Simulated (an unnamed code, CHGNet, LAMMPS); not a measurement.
Ladder of methods for the elastic constant C44 of bcc Mo

Reference value: 112 GPa (measured, 0 K, 300 K values taken to 0 K by the source's computed thermal shift; zero-point effects included; as tabulated in Gong and Corso (2024), arXiv:2406.16634).

```
level (code)                        value (GPa)  cell (Å³/atom)  difference (%)
----------------------------------  -----------  --------------  --------------
MEAM library.meam-Mo (LAMMPS)               111           15.63            -0.9
CHGNet 0.3.0 (CHGNet)                      41.2           15.91             -63
SNAP Mo_Zuo_JPCA2020.snap (LAMMPS)          109           15.92            -2.7
LDA (unnamed code)                                105           15.06            -6.2
PBE (unnamed code)                               98.8           15.79           -11.8
PBEsol (unnamed code)                             105           15.33            -6.2
r²SCAN (unnamed code)                             104           15.64            -7.1
HSE06 (unnamed code)                              116           15.43            +3.6
```

Leaving aside MEAM library.meam-Mo, SNAP Mo_Zuo_JPCA2020.snap, which can be fitted to such values or carry a doubt: Nearest, or too close to the nearest to tell apart from it with a margin of 5.0 % (twice that across the reference) picked here for doubts on the reference and the settings, and for temperature and zero-point motion: HSE06 (+3.6 %), LDA (-6.2 %), PBEsol (-6.2 %), r²SCAN (-7.1 %), PBE (-11.8 %). CHGNet 0.3.0 (-63 %) misses by most. Within 10 %: LDA, PBEsol, r²SCAN, HSE06. The lowest first-principles rung that does so: DFT without exact exchange (LDA, PBEsol, r²SCAN).

The reference is taken to 0 K but still includes zero-point effects, while the calculations are for a static lattice, so the differences are not the levels' errors alone.  LDA, PBE, PBEsol, r²SCAN, HSE06: shear constants of such metals converge slowly with the k mesh. HSE06: hybrids on metals are sensitive to the k mesh. Each level is taken at its own relaxed cell. Cutoffs and k meshes differ between the levels. The unnamed code's density-functional and Hartree–Fock values are scalar-relativistic unless marked +SOC, with PAW data made under PBE.

Empirical potentials (MEAM library.meam-Mo) are fitted to chosen data, which need not cover the solid at hand: agreement can be built in, and what lay outside the fit can be far off. Machine-learned potentials (CHGNet 0.3.0, SNAP Mo_Zuo_JPCA2020.snap) are trained on DFT data, which may include these solids.

Differences are worked out from the printed values.

The unnamed code is a program for electronic structure.
